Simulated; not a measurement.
**SiPH₅ (singlet): from a generated start to a stationary point**

Where does this start of SiPH₅ (singlet) end when it is relaxed?

Computed with an electronic-structure code, Gaussian basis. Level: RKS PBE0/def2-SVP.

### 1 Starting geometry

7 atoms, charge 0, spin multiplicity 1.

Atoms are counted from 1 here; the program's logs count them from 0.

Bond lengths: Si1–P2 2.234 Å, Si1–H3 1.462 Å, Si1–H4 1.462 Å, Si1–H5 1.465 Å, P2–H6 1.383 Å, P2–H7 1.383 Å. Angles: P2–Si1–H3 106.9°, P2–Si1–H4 106.8°, P2–Si1–H5 113.1°, H3–Si1–H4 111.1°, H3–Si1–H5 109.5°, H4–Si1–H5 109.5°, Si1–P2–H6 95.7°, Si1–P2–H7 95.8°, H6–P2–H7 92.2°.

The start is a generated structure. Sticks and bond lists go by distance. 

### 2 The run

Input file in.yaml:

```yaml
crystal:
  periodic: [false, false, false]
  atoms:
    - {symbol: Si, position_ang: [-0.640830, -0.361550, -0.395920]}
    - {symbol: P, position_ang: [1.061310, -0.009120, 1.007680]}
    - {symbol: H, position_ang: [-1.825500, -0.602940, 0.426340]}
    - {symbol: H, position_ang: [-0.298920, -1.544330, -1.184630]}
    - {symbol: H, position_ang: [-0.890510, 0.768910, -1.293660]}
    - {symbol: H, position_ang: [0.664680, 1.260240, 1.387120]}
    - {symbol: H, position_ang: [1.929760, 0.488790, 0.053060]}
basis:
  gaussian: {orbitals: def2-SVP}
hamiltonian: {xc: pbe0}
relax: {f_tol: 0.01, max_steps: 150}
```

The run is started by

```bash
$ dft run in.yaml --threads 1 --pin off --events-out ev --progress --plain --max-ram 24576MiB --backend cuda --devices 0, --max-vram 18GiB
```

What it wrote, shortened:

```text
Functional definition: PBE0
  name "PBE0"
  cite "Adamo & Barone, J. Chem. Phys. 110, 6158 (1999) doi:10.1063/1.478522"
  cite "Perdew, Burke & Ernzerhof, Phys. Rev. Lett. 77, 3865 (1996) doi:10.1103/PhysRevLett.77.3865"
  parent pbe
[...]
621 factors; integrals over basis functions are off by at most 3.7e-4 eV
[...]
mean field -17235.12125312 eV, -633.3790236675 hartree, gradient 5.7e-5 eV, S^2 0.000000; 0 other end points of the search recorded, 0 dependent functions left out
[...]
reference -17235.12127506 eV, -633.3790244735 hartree; 17, 17 occupied and 44, 44 virtual orbitals, 621 factors
relax step   1: F+E_penalty+E_count = -17235.12125312 eV  Δ(F+E_penalty+E_count) = +0.000e0 eV  max|allowed force component| = 1.173e0 eV/Å  Δτ_max = 0.0000 Å  (20 SCF iters, accepted)
[...]
relax step   4: F+E_penalty+E_count = -17235.21138192 eV  Δ(F+E_penalty+E_count) = -1.724e-3 eV  max|allowed force component| = 1.519e-2 eV/Å  Δτ_max = 0.0157 Å  (21 SCF iters, accepted)
[...]
relax step   5: F+E_penalty+E_count = -17235.21141519 eV  Δ(F+E_penalty+E_count) = -3.328e-5 eV  max|allowed force component| = 3.086e-3 eV/Å  Δτ_max = 0.0019 Å  (16 SCF iters, accepted)
621 factors; integrals over basis functions are off by at most 4.2e-4 eV
[...]
mean field -17235.21141519 eV, -633.3823370624 hartree, gradient 2.5e-5 eV, S^2 0.000000; 1 other end points of the search recorded, 0 dependent functions left out
[...]
reference -17235.21143728 eV, -633.3823378740 hartree; 17, 17 occupied and 44, 44 virtual orbitals, 621 factors
Total energy: -17235.21143728 eV, -633.3823378740 hartree
Atom 0 at    -0.631313    -0.358860    -0.389328 Å, force    -0.000238    -0.001835     0.000648 eV/Å
Atom 1 at     1.093611    -0.011494     1.041165 Å, force     0.002183    -0.000554     0.003086 eV/Å
Atom 2 at    -1.857441    -0.622673     0.422124 Å, force    -0.000287     0.000027    -0.001483 eV/Å
Atom 3 at    -0.318547    -1.571672    -1.203383 Å, force    -0.001255     0.000798    -0.000715 eV/Å
Atom 4 at    -0.896781     0.788368    -1.310497 Å, force     0.002038     0.000182     0.002104 eV/Å
Atom 5 at     0.645132     1.292477     1.417467 Å, force    -0.000238     0.000269    -0.002870 eV/Å
Atom 6 at     1.965329     0.483853     0.022443 Å, force    -0.002204     0.001112    -0.000770 eV/Å
Dipole moment:    -0.028716     0.140976    -0.108960 e Å
```

Wall time 7.5 s (1 × NVIDIA H100 80GB HBM3 with 1 thread of AMD EPYC 7R13 (Zen 3), shared host); peak host memory 0.77 GiB.

Energy and force along the way:

| step | energy from step 1 (eV) | largest force component (eV/Å) |
| --- | --- | --- |
| 1 | 0.0000 | 1.1735 |
| 2 | -0.0801 | 0.4489 |
| 3 | -0.0884 | 0.0754 |
| 4 | -0.0901 | 0.0152 |
| 5 | -0.0902 | 0.0031 |

Bonds that changed most:

```csv
bond,before (Å),after (Å),change (Å)
P2–H6,1.383,1.429,+0.046
P2–H7,1.383,1.429,+0.046
Si1–P2,2.234,2.268,+0.033
Si1–H3,1.462,1.494,+0.032
Si1–H4,1.462,1.494,+0.032
Si1–H5,1.465,1.495,+0.030
```

Mulliken charges at the end point, from the report:

```csv
atom,value (e)
Si1,0.23
P2,-0.13
H3,-0.05
H4,-0.05
H5,-0.05
H6,0.02
H7,0.02
```

At the end: Bond lengths: Si1–P2 2.268 Å, Si1–H3 1.494 Å, Si1–H4 1.494 Å, Si1–H5 1.495 Å, P2–H6 1.429 Å, P2–H7 1.429 Å. Angles: P2–Si1–H3 108.0°, P2–Si1–H4 108.0°, P2–Si1–H5 114.0°, H3–Si1–H4 108.9°, H3–Si1–H5 108.9°, H4–Si1–H5 108.9°, Si1–P2–H6 93.9°, Si1–P2–H7 93.9°, H6–P2–H7 93.6°.

### 3 Results

| quantity | value |
| --- | --- |
| steps | 5 |
| energy gained | 0.090 eV |
| shift from the start (rms) | 0.039 Å |
| total energy | -17235.2114 eV |
| dipole moment | 0.87 D |

What this shows: The bonds of the start are those of the end. P2–H6 went from 1.383 to 1.429 Å. No vibrations were run, so this is a stationary point, not a proven minimum, and this spin need not be the ground state's.
